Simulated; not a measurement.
**Question.** SnO2 (rutile, P4_2/mnm) is relaxed with the unnamed program at the PBE level (PAW). What lattice parameters of the conventional cell result?

**Answer.** a = 4.828 Å, c = 3.238 Å.

**Question.** Give the free coordinates with the occupied sites.

**Answer.** In one choice of origin and axes:

```tsv
atom	site	symmetry	x	y	z
Sn	2a	m.mm	0.0000	0.0000	0.0000
O	4f	m.2m	0.3066	0.3066	0.0000
```

**Question.** Is it a metal or does it have a gap at this level?

**Answer.** A gap of 0.68 eV, direct.

Measured, for comparison: a (Å) 4.737 [room temperature; as given in Zenji Hiroi, Progress in Solid State Chemistry (2015), arXiv:1503.02262] against 4.828; c (Å) 3.186 [room temperature; as given in Zenji Hiroi, Progress in Solid State Chemistry (2015), arXiv:1503.02262] against 3.238. The calculation is for a static lattice.

The cell was relaxed with PBE under the symmetry of its start. Scalar-relativistic: spin–orbit coupling is off unless named, which matters more the heavier the elements.

Potentials: the earlier of the program's two PAW sets.
